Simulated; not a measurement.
**PH₄ (doublet): correlated methods under varied settings at distance P1–H3 = 2.201 Å**

What do other methods and options give for PH₄ (doublet) at this geometry, and how long do they take?

Program: an electronic-structure code, Gaussian basis. Level of theory: the settings change from run to run. These are calculated values, not measurements.

21 further runs of the same task are left out: 17 that didn't finish, 4 set aside as unsound or not needed.

### 1 The geometry

The geometry derives from a PBE0/def2-TZVP stationary point (not a proven minimum). One bond is set to the value named and the two fragments are kept rigid.

5 atoms, charge 0, spin multiplicity 2.

Atoms are counted from 1 here; the program's logs count them from 0.

Bond lengths: P1–H2 1.519 Å, P1–H4 1.410 Å, P1–H5 1.519 Å. Angles: H2–P1–H4 92.8°, H2–P1–H5 171.2°, H4–P1–H5 92.8°.

### 2 MP2 on ROHF/STO-3G

Input file in.yaml:

```yaml
crystal:
  periodic: [false, false, false]
  atoms:
    - {symbol: P, position_ang: [0.060304, -0.017424, 0.000000]}
    - {symbol: H, position_ang: [0.176254, -0.017424, -1.514668]}
    - {symbol: H, position_ang: [-1.357683, 1.665940, 0.000000]}
    - {symbol: H, position_ang: [-0.847953, -1.095662, 0.000000]}
    - {symbol: H, position_ang: [0.176254, -0.017424, 1.514668]}
basis:
  gaussian: {orbitals: STO-3G}
magnetization: {spin_polarized: false, initial_magnetization: 1}
correlation: {method: mp2, electrons: all}
```

Launch:

```sh
> dft run in.yaml --threads 1 --pin off --events-out ev --progress --plain --max-ram 2393MiB
```

The program printed:

```text
Functional definition: HF
  name "HF"
  cite "Fock, Z. Phys. 61, 126 (1930) doi:10.1007/BF01340294"
  parent pbe
  exchange = exact_x
  correlation = 0
146 factors; integrals over basis functions are off by at most 1.7e-5 eV
mean field evaluation 1: about -9220.2982 eV, gradient 8.6e0 eV
mean field evaluation 2: about -9220.3327 eV, gradient 8.6e0 eV
mean field evaluation 4: about -9221.5368 eV, gradient 9.6e-1 eV
mean field evaluation 8: about -9221.5902 eV, gradient 7.5e-1 eV
mean field evaluation 16: about -9221.6856 eV, gradient 2.7e-6 eV
mean field evaluation 32: about -9222.1574 eV, gradient 2.6e-4 eV
mean field -9222.15738420 eV, -338.9080328664 hartree, gradient 9.8e-7 eV, S^2 0.750000; 3 other end points of the search recorded, 0 dependent functions left out
mean field evaluation 64: about -9222.5279 eV, gradient 2.9e-1 eV
unrestricted determinant -9222.89776432 eV, -338.9352413343 hartree, S^2 1.5522
reference -9222.15738420 eV, -338.9080328664 hartree; 10, 9 occupied and 3, 4 virtual orbitals, 146 factors
second order -1.38875901 eV of doubles, -0.00909322 eV of singles
Total energy: -9223.55523642 eV, -338.9594029883 hartree
```

Run time: 0.12 s. Hardware: 1 thread of Intel Xeon Platinum 8488C, shared host.

### 3 CASCI(1,4)/6-31G

in.yaml, as its differences from that of step 2:

```diff
@@ -9,4 +9,4 @@
 basis:
-  gaussian: {orbitals: STO-3G}
+  gaussian: {orbitals: 6-31G}
 magnetization: {spin_polarized: false, initial_magnetization: 1}
-correlation: {method: mp2, electrons: all}
+correlation: {active_space: {window: {electrons: 1, orbitals: 4}, fixed_orbitals: true}}
```

The command is unchanged.

The program printed:

```text
Functional definition: HF
  name "HF"
  cite "Fock, Z. Phys. 61, 126 (1930) doi:10.1007/BF01340294"
  parent pbe
  exchange = exact_x
  correlation = 0
268 factors; integrals over basis functions are off by at most 2.5e-4 eV
mean field evaluation 1: about -9326.9352 eV, gradient 7.4e0 eV
mean field evaluation 2: about -9326.9376 eV, gradient 7.4e0 eV
mean field evaluation 4: about -9327.2983 eV, gradient 7.9e-1 eV
mean field evaluation 8: about -9327.3262 eV, gradient 4.0e-3 eV
mean field evaluation 16: about -9327.2706 eV, gradient 6.9e-1 eV
mean field evaluation 32: about -9327.2706 eV, gradient 6.9e-1 eV
mean field -9327.32597501 eV, -342.7729072932 hartree, gradient 1.5e-6 eV, S^2 0.750000; 5 other end points of the search recorded, 0 dependent functions left out
reference -9327.32597501 eV, -342.7729072932 hartree; 10, 9 occupied and 11, 12 virtual orbitals, 268 factors
state -9327.32597501 eV, -342.7729072932 hartree
Total energy: -9327.32597501 eV, -342.7729072932 hartree
```

It took 0.15 s on 1 thread of Intel Xeon Platinum 8488C, shared host.

From the report: 3 determinants; active occupations 1.00, 0.00, 0.00, 0.00. With so small a space the active step adds no correlation: the energy is the mean field's.

### 4 CCSDT on UHF/6-31G

in.yaml, as its differences from that of step 3:

```diff
@@ -10,3 +10,4 @@
   gaussian: {orbitals: 6-31G}
-magnetization: {spin_polarized: false, initial_magnetization: 1}
-correlation: {active_space: {window: {electrons: 1, orbitals: 4}, fixed_orbitals: true}}
+magnetization: {spin_polarized: true, initial_magnetization: 1}
+correlation: {method: ccsdt, electrons: outside_noble_gas}
+scf: {lower_state_search: off}
```

Same command.

The program printed:

```text
Functional definition: HF
  name "HF"
  cite "Fock, Z. Phys. 61, 126 (1930) doi:10.1007/BF01340294"
  parent pbe
  exchange = exact_x
  correlation = 0
these checks for a lower state are left out or cut short: stability, starts, cluster_reference, orbital_swaps, neighbouring_geometries, increment
450 factors; integrals over basis functions are off by at most 5.8e-8 eV
mean field evaluation 1: about -9326.9372 eV, gradient 5.9e0 eV
mean field evaluation 2: about -9326.9398 eV, gradient 5.9e0 eV
mean field evaluation 4: about -9327.4240 eV, gradient 1.1e0 eV
mean field evaluation 8: about -9327.5590 eV, gradient 6.8e-1 eV
mean field evaluation 16: about -9327.7140 eV, gradient 1.0e-2 eV
mean field -9327.71401314 eV, -342.7871674312 hartree, gradient 1.8e-6 eV, S^2 1.246718; 0 other end points of the search recorded, 0 dependent functions left out
5 core orbitals not correlated: weight in the atoms' cores, before any rotation towards them, 1.000 or more for the frozen orbitals, at most 0.000 for the correlated occupied ones
reference -9327.71401314 eV, -342.7871674312 hartree; 5, 4 occupied and 11, 12 virtual orbitals, 450 factors
second order -1.68885583 eV of doubles, -0.00000000 eV of singles
cycle   1  -2.13974485 eV  change   -4.5e-1 eV  update   7.9e-2
cycle   2  -2.53517514 eV  change   -4.0e-1 eV  update   6.0e-2
cycle   3  -2.79677070 eV  change   -2.6e-1 eV  update   4.7e-2
cycle   4  -3.05592872 eV  change   -2.6e-1 eV  update   3.3e-2
cycle   5  -3.06237288 eV  change   -6.4e-3 eV  update   1.6e-2
cycle   6  -3.12018323 eV  change   -5.8e-2 eV  update   7.8e-3
cycle   7  -3.11137977 eV  change    8.8e-3 eV  update   4.1e-3
cycle   8  -3.11783293 eV  change   -6.5e-3 eV  update   2.0e-3
cycle   9  -3.11757415 eV  change    2.6e-4 eV  update   1.3e-3
cycle  10  -3.11940667 eV  change   -1.8e-3 eV  update   9.7e-4
cycle  11  -3.11958411 eV  change   -1.8e-4 eV  update   7.6e-4
cycle  12  -3.11896600 eV  change    6.2e-4 eV  update   4.2e-4
cycle  13  -3.11855824 eV  change    4.1e-4 eV  update   2.3e-4
cycle  14  -3.11858147 eV  change   -2.3e-5 eV  update   1.5e-4
cycle  15  -3.11878578 eV  change   -2.0e-4 eV  update   1.1e-4
cycle  16  -3.11892156 eV  change   -1.4e-4 eV  update   7.3e-5
cycle  17  -3.11899909 eV  change   -7.8e-5 eV  update   3.8e-5
cycle  18  -3.11901546 eV  change   -1.6e-5 eV  update   1.4e-5
cycle  19  -3.11902223 eV  change   -6.8e-6 eV  update   6.5e-6
cycle  20  -3.11902090 eV  change    1.3e-6 eV  update   3.5e-6
cycle  21  -3.11901973 eV  change    1.2e-6 eV  update   1.6e-6
cycle  22  -3.11901989 eV  change   -1.5e-7 eV  update   6.5e-7
cycle  23  -3.11902027 eV  change   -3.8e-7 eV  update   3.8e-7
cycle  24  -3.11902111 eV  change   -8.4e-7 eV  update   2.8e-7
cycle  25  -3.11902193 eV  change   -8.2e-7 eV  update   1.9e-7
cycle  26  -3.11902237 eV  change   -4.4e-7 eV  update   1.3e-7
cycle  27  -3.11902278 eV  change   -4.1e-7 eV  update   8.7e-8
Total energy: -9330.83303592 eV, -342.9017894042 hartree
Checks for a lower state left out: stability, starts, cluster_reference, orbital_swaps, neighbouring_geometries, increment
```

Wall time 1.1 s (1 thread of Intel Xeon Platinum 8488C, shared host).

From the report: ⟨S²⟩ of the determinant 1.247 (pure doublet: 0.75); correlation -3.1190 eV; T1 0.108; largest double amplitude 0.25.

### 5 MRCISD+Q(1,2)/6-31G

in.yaml, as its differences from that of step 4:

```diff
@@ -10,4 +10,3 @@
   gaussian: {orbitals: 6-31G}
-magnetization: {spin_polarized: true, initial_magnetization: 1}
-correlation: {method: ccsdt, electrons: outside_noble_gas}
-scf: {lower_state_search: off}
+magnetization: {spin_polarized: false, initial_magnetization: 1}
+correlation: {method: fic_mrcisd_q, electrons: outside_noble_gas, active_space: {window: {electrons: 1, orbitals: 2}}}
```

The command is unchanged.

The program printed:

```text
Functional definition: HF
  name "HF"
  cite "Fock, Z. Phys. 61, 126 (1930) doi:10.1007/BF01340294"
  parent pbe
  exchange = exact_x
  correlation = 0
268 factors; integrals over basis functions are off by at most 2.5e-4 eV
mean field evaluation 1: about -9326.9352 eV, gradient 7.4e0 eV
mean field evaluation 2: about -9326.9376 eV, gradient 7.4e0 eV
mean field evaluation 4: about -9327.2983 eV, gradient 7.9e-1 eV
mean field evaluation 8: about -9327.3262 eV, gradient 4.0e-3 eV
mean field evaluation 16: about -9327.2706 eV, gradient 6.9e-1 eV
mean field evaluation 32: about -9327.2706 eV, gradient 6.9e-1 eV
mean field -9327.32597501 eV, -342.7729072932 hartree, gradient 1.5e-6 eV, S^2 0.750000; 5 other end points of the search recorded, 0 dependent functions left out
reference -9327.32597501 eV, -342.7729072932 hartree; 10, 9 occupied and 11, 12 virtual orbitals, 268 factors
state -9327.32597501 eV, -342.7729072932 hartree
contracted CI cycle   1: correlation 0.00000000 eV, 0.0000000000 hartree, residual 1.09e1 eV
contracted CI cycle   2: correlation -2.89264650 eV, -0.1063027983 hartree, residual 2.46e0 eV
contracted CI cycle   3: correlation -3.13217974 eV, -0.1151054822 hartree, residual 9.43e-1 eV
contracted CI cycle   4: correlation -3.16102780 eV, -0.1161656291 hartree, residual 3.39e-1 eV
contracted CI cycle   5: correlation -3.16388716 eV, -0.1162707085 hartree, residual 9.58e-2 eV
contracted CI cycle   6: correlation -3.16411581 eV, -0.1162791112 hartree, residual 3.02e-2 eV
contracted CI cycle   7: correlation -3.16414620 eV, -0.1162802281 hartree, residual 1.24e-2 eV
contracted CI cycle   8: correlation -3.16415159 eV, -0.1162804263 hartree, residual 5.51e-3 eV
contracted CI cycle   9: correlation -3.16415244 eV, -0.1162804573 hartree, residual 1.77e-3 eV
contracted CI cycle  10: correlation -3.16415254 eV, -0.1162804609 hartree, residual 6.51e-4 eV
contracted CI cycle  11: correlation -3.16415255 eV, -0.1162804614 hartree, residual 2.75e-4 eV
state -9327.32597501 eV, -342.7729072932 hartree; corrected -9330.89204723 eV, -342.9039580299 hartree
state -9327.28006795 eV, -342.7712202397 hartree
contracted CI cycle   1: correlation 0.00000000 eV, 0.0000000000 hartree, residual 1.04e1 eV
contracted CI cycle   2: correlation -2.46045527 eV, -0.0904200634 hartree, residual 2.17e0 eV
contracted CI cycle   3: correlation -2.61708476 eV, -0.0961760908 hartree, residual 7.50e-1 eV
contracted CI cycle   4: correlation -2.63162631 eV, -0.0967104830 hartree, residual 2.47e-1 eV
contracted CI cycle   5: correlation -2.63412498 eV, -0.0968023075 hartree, residual 1.24e-1 eV
contracted CI cycle   6: correlation -2.63470090 eV, -0.0968234722 hartree, residual 6.68e-2 eV
contracted CI cycle   7: correlation -2.63484136 eV, -0.0968286338 hartree, residual 2.72e-2 eV
contracted CI cycle   8: correlation -2.63486113 eV, -0.0968293606 hartree, residual 8.93e-3 eV
contracted CI cycle   9: correlation -2.63486321 eV, -0.0968294370 hartree, residual 3.22e-3 eV
contracted CI cycle  10: correlation -2.63486346 eV, -0.0968294462 hartree, residual 1.11e-3 eV
state -9327.28006795 eV, -342.7712202397 hartree; corrected -9330.15684555 eV, -342.8769398665 hartree
state -9327.32597501 eV, -342.7729072932 hartree; corrected -9330.89204723 eV, -342.9039580299 hartree
WARN: 1 active orbitals are nearly empty or full. The corrections depend on them more than the energy does, and are more stable in an active space without them
Total energy: -9330.89204723 eV, -342.9039580299 hartree
```

Run time: 0.45 s. Hardware: 1 thread of Intel Xeon Platinum 8488C, shared host.

From the report: 2 determinants; active occupations 1.00, 0.00. The report marks this result as in doubt.

### 6 MRCISD+Q(relaxed)(13,7)/6-31G

in.yaml, as its differences from that of step 5:

```diff
@@ -11,2 +11,3 @@
 magnetization: {spin_polarized: false, initial_magnetization: 1}
-correlation: {method: fic_mrcisd_q, electrons: outside_noble_gas, active_space: {window: {electrons: 1, orbitals: 2}}}
+hamiltonian: {pseudopotentials: {relativity: scalar}}
+correlation: {method: fic_mrcisd_q_relaxed, electrons: all, active_space: {window: {electrons: 13, orbitals: 7}}}
```

Same command.

The program printed:

```text
Functional definition: HF
  name "HF"
  cite "Fock, Z. Phys. 61, 126 (1930) doi:10.1007/BF01340294"
  parent pbe
  exchange = exact_x
  correlation = 0
271 factors; integrals over basis functions are off by at most 2.5e-4 eV
mean field evaluation 1: about -9346.8493 eV, gradient 7.4e0 eV
mean field evaluation 2: about -9346.8517 eV, gradient 7.4e0 eV
mean field evaluation 4: about -9347.2126 eV, gradient 7.8e-1 eV
mean field evaluation 8: about -9347.2398 eV, gradient 3.9e-3 eV
mean field evaluation 16: about -9347.1788 eV, gradient 6.5e-1 eV
mean field evaluation 32: about -9347.1788 eV, gradient 6.5e-1 eV
mean field -9347.23950567 eV, -343.5047160469 hartree, gradient 1.5e-6 eV, S^2 0.750000; 5 other end points of the search recorded, 0 dependent functions left out
reference -9347.23950567 eV, -343.5047160469 hartree; 10, 9 occupied and 11, 12 virtual orbitals, 271 factors
state -9347.23950567 eV, -343.5047160469 hartree
contracted CI cycle   1: correlation 0.00000000 eV, 0.0000000000 hartree, residual 1.22e1 eV
contracted CI cycle   2: correlation -2.93855782 eV, -0.1079900082 hartree, residual 3.49e0 eV
contracted CI cycle   3: correlation -3.20340776 eV, -0.1177230640 hartree, residual 1.41e0 eV
contracted CI cycle   4: correlation -3.24081071 eV, -0.1190975970 hartree, residual 4.66e-1 eV
contracted CI cycle   5: correlation -3.24629154 eV, -0.1192990137 hartree, residual 1.70e-1 eV
contracted CI cycle   6: correlation -3.24725593 eV, -0.1193344543 hartree, residual 8.90e-2 eV
contracted CI cycle   7: correlation -3.24742714 eV, -0.1193407464 hartree, residual 3.55e-2 eV
contracted CI cycle   8: correlation -3.24745959 eV, -0.1193419386 hartree, residual 1.30e-2 eV
contracted CI cycle   9: correlation -3.24746401 eV, -0.1193421011 hartree, residual 4.64e-3 eV
contracted CI cycle  10: correlation -3.24746450 eV, -0.1193421193 hartree, residual 2.03e-3 eV
contracted CI cycle  11: correlation -3.24746462 eV, -0.1193421236 hartree, residual 1.42e-3 eV
contracted CI cycle  12: correlation -3.24746467 eV, -0.1193421256 hartree, residual 7.19e-4 eV
state -9347.23950567 eV, -343.5047160469 hartree; corrected -9350.90128543 eV, -343.6392839711 hartree
state -9347.18805879 eV, -343.5028254089 hartree
contracted CI cycle   1: correlation 0.00000000 eV, 0.0000000000 hartree, residual 1.17e1 eV
contracted CI cycle   2: correlation -2.48718521 eV, -0.0914023707 hartree, residual 3.45e0 eV
contracted CI cycle   3: correlation -2.68923463 eV, -0.0988275497 hartree, residual 1.24e0 eV
contracted CI cycle   4: correlation -2.73529223 eV, -0.1005201354 hartree, residual 6.06e-1 eV
contracted CI cycle   5: correlation -2.74309472 eV, -0.1008068717 hartree, residual 4.12e-1 eV
contracted CI cycle   6: correlation -2.74769790 eV, -0.1009760352 hartree, residual 2.33e-1 eV
contracted CI cycle   7: correlation -2.74962797 eV, -0.1010469643 hartree, residual 1.59e-1 eV
contracted CI cycle   8: correlation -2.75012114 eV, -0.1010650876 hartree, residual 8.21e-2 eV
contracted CI cycle   9: correlation -2.75027937 eV, -0.1010709026 hartree, residual 3.88e-2 eV
contracted CI cycle  10: correlation -2.75032192 eV, -0.1010724663 hartree, residual 2.05e-2 eV
contracted CI cycle  11: correlation -2.75033021 eV, -0.1010727709 hartree, residual 8.08e-3 eV
contracted CI cycle  12: correlation -2.75033133 eV, -0.1010728123 hartree, residual 2.37e-3 eV
contracted CI cycle  13: correlation -2.75033146 eV, -0.1010728168 hartree, residual 8.89e-4 eV
state -9347.18805879 eV, -343.5028254089 hartree; corrected -9350.29152455 eV, -343.6168756720 hartree
state -9347.23950567 eV, -343.5047160469 hartree; corrected -9350.90128543 eV, -343.6392839711 hartree
WARN: 6 active orbitals are nearly empty or full. The corrections depend on them more than the energy does, and are more stable in an active space without them
Total energy: -9350.90128543 eV, -343.6392839711 hartree
Relativity: scalar
```

It took 1.8 s on 1 thread of Intel Xeon Platinum 8488C, shared host.

From the report: 6 determinants; active occupations 2.00, 2.00, 2.00, 2.00, 2.00, 2.00, 1.00. The report marks this result as in doubt.

### 7 BCCD/def2-SVP

Input file in.yaml:

```yaml
crystal:
  periodic: [false, false, false]
  atoms:
    - {symbol: P, position_ang: [0.060304, -0.017424, 0.000000]}
    - {symbol: H, position_ang: [0.176254, -0.017424, -1.514668]}
    - {symbol: H, position_ang: [-1.357683, 1.665940, 0.000000]}
    - {symbol: H, position_ang: [-0.847953, -1.095662, 0.000000]}
    - {symbol: H, position_ang: [0.176254, -0.017424, 1.514668]}
basis:
  gaussian: {orbitals: def2-SVP}
magnetization: {spin_polarized: true, initial_magnetization: 1}
hamiltonian: {xc: {name: r2SCAN}}
correlation: {method: bccd, electrons: valence}
```

The command is unchanged.

The program printed:

```text
Functional definition: r2SCAN
  name "r2SCAN"
  cite "Furness, Kaplan, Ning, Perdew & Sun, J. Phys. Chem. Lett. 11, 8208 (2020) doi:10.1021/acs.jpclett.0c02405"
  cite "Furness, Kaplan, Ning, Perdew & Sun, J. Phys. Chem. Lett. 11, 9248 (2020) doi:10.1021/acs.jpclett.0c03077"
  parent r2scan
  parameter k0 = 0.174
  parameter k1 = 0.065
  parameter a1 = 4.9479
  exchange = r2scan_x(k0 = k0, k1 = k1, a1 = a1)
  correlation = r2scan_c
368 factors; integrals over basis functions are off by at most 1.1e-3 eV
mean field evaluation 1: about -9345.0904 eV, gradient 5.4e0 eV
mean field evaluation 2: about -9345.0885 eV, gradient 5.4e0 eV
mean field evaluation 4: about -9345.2314 eV, gradient 3.3e0 eV
mean field evaluation 8: about -9345.3626 eV, gradient 1.2e-1 eV
mean field evaluation 16: about -9345.3662 eV, gradient 1.8e-3 eV
mean field evaluation 32: about -9345.2021 eV, gradient 1.2e0 eV
mean field evaluation 64: about -9345.3662 eV, gradient 7.8e-7 eV
mean field -9345.36620616 eV, -343.4358735597 hartree, gradient 7.8e-7 eV, S^2 0.788923; 4 other end points of the search recorded, 0 dependent functions left out
5 core orbitals not correlated: weight in the atoms' cores, before any rotation towards them, 1.000 or more for the frozen orbitals, at most 0.000 for the correlated occupied ones
reference -9326.58599508 eV, -342.7457135323 hartree; 5, 4 occupied and 28, 29 virtual orbitals, 368 factors
second order -4.25182108 eV of doubles, -0.21802604 eV of singles
cycle   1  -5.00227805 eV  change   -5.4e-1 eV  update   7.9e-2
cycle   2  -5.24884623 eV  change   -2.5e-1 eV  update   3.6e-2
cycle   3  -5.34670125 eV  change   -9.8e-2 eV  update   1.9e-2
cycle   4  -5.34593306 eV  change    7.7e-4 eV  update   9.4e-3
cycle   5  -5.35139408 eV  change   -5.5e-3 eV  update   7.2e-3
cycle   6  -5.35636382 eV  change   -5.0e-3 eV  update   4.9e-3
cycle   7  -5.35653614 eV  change   -1.7e-4 eV  update   2.4e-3
cycle   8  -5.35668585 eV  change   -1.5e-4 eV  update   9.9e-4
cycle   9  -5.35696448 eV  change   -2.8e-4 eV  update   6.5e-4
cycle  10  -5.35658161 eV  change    3.8e-4 eV  update   3.4e-4
cycle  11  -5.35660655 eV  change   -2.5e-5 eV  update   1.6e-4
cycle  12  -5.35661671 eV  change   -1.0e-5 eV  update   8.9e-5
cycle  13  -5.35656175 eV  change    5.5e-5 eV  update   6.3e-5
cycle  14  -5.35649401 eV  change    6.8e-5 eV  update   4.2e-5
cycle  15  -5.35649949 eV  change   -5.5e-6 eV  update   2.6e-5
cycle  16  -5.35652496 eV  change   -2.5e-5 eV  update   1.4e-5
cycle  17  -5.35653157 eV  change   -6.6e-6 eV  update   6.8e-6
Total energy: -9331.94252665 eV, -342.9425624366 hartree
```

Run time: 3.2 s. Hardware: 1 thread of Intel Xeon Platinum 8488C, shared host.

From the report: ⟨S²⟩ of the determinant 0.789 (pure doublet: 0.75); correlation -5.3565 eV; largest double amplitude 0.22.

### 8 MP2 on UHF/STO-3G

in.yaml, as its differences from that of step 7:

```diff
@@ -9,5 +9,4 @@
 basis:
-  gaussian: {orbitals: def2-SVP}
+  gaussian: {orbitals: STO-3G, point_charges: [{charge: 1.00, position_ang: [4.684, -0.023, -0.871]}]}
 magnetization: {spin_polarized: true, initial_magnetization: 1}
-hamiltonian: {xc: {name: r2SCAN}}
-correlation: {method: bccd, electrons: valence}
+correlation: {method: mp2, electrons: outside_noble_gas}
```

Same command.

The program printed:

```text
Functional definition: HF
  name "HF"
  cite "Fock, Z. Phys. 61, 126 (1930) doi:10.1007/BF01340294"
  parent pbe
  exchange = exact_x
  correlation = 0
146 factors; integrals over basis functions are off by at most 1.7e-5 eV
mean field evaluation 1: about -9220.8763 eV, gradient 6.2e0 eV
mean field evaluation 2: about -9220.9094 eV, gradient 6.2e0 eV
mean field evaluation 4: about -9221.7403 eV, gradient 1.8e0 eV
mean field evaluation 8: about -9221.9226 eV, gradient 9.1e-1 eV
mean field evaluation 16: about -9222.9451 eV, gradient 1.6e-4 eV
mean field evaluation 32: about -9222.9451 eV, gradient 3.4e-2 eV
mean field evaluation 64: about -9223.3644 eV, gradient 1.2e-6 eV
mean field -9223.36435336 eV, -338.9523881652 hartree, gradient 1.2e-6 eV, S^2 1.528702; 8 other end points of the search recorded, 0 dependent functions left out
5 core orbitals not correlated: weight in the atoms' cores, before any rotation towards them, 1.000 or more for the frozen orbitals, at most 0.000 for the correlated occupied ones
reference -9223.36435336 eV, -338.9523881652 hartree; 5, 4 occupied and 3, 4 virtual orbitals, 146 factors
second order -0.89552887 eV of doubles, -0.00000000 eV of singles
Total energy: -9224.25988223 eV, -338.9852982442 hartree
```

It took 0.12 s on 1 thread of Intel Xeon Platinum 8488C, shared host.

From the report: ⟨S²⟩ of the determinant 1.529 (pure doublet: 0.75). The determinant is far from a pure spin state, so its energy mixes those of several spin states (harmless only where they are near-degenerate, as at dissociation).

(Part 1 of 2 ends here.)
